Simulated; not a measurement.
According to PBE in a plane-wave PAW code, AlN in the zinc blende structure (F-43m) relaxes to a = 4.403 Å. Al has 4 nearest neighbours from 1.91 Å (tetrahedral); N has 4 nearest neighbours from 1.91 Å (tetrahedral). Against the elements it lies at -1.34 eV/atom, with no fitted shifts.

It is gapped at this level: 3.31 eV (indirect). The valence maximum lies at Γ and the conduction minimum at X (3 equivalent valleys). Electrons at the band edge weigh 0.33, 0.33, 0.53 mₑ (principal values).

An equation-of-state fit gives a bulk modulus of 193 GPa.

Measured, for comparison: gap (eV) 5.34 [temperature not stated; as given in Daiki Deguchi, Kazunori Sato, Hiori Kino et al., Japanese Journal of Applied Physics (2016), arXiv:1512.06930] against 3.31. The calculation is for a static lattice.

The PBE relaxation kept the symmetry of its start. The references are the lowest solids computed at this level, not always the standard phases (solids in place of the gases).

Potentials: the earlier of the program's two PAW sets.
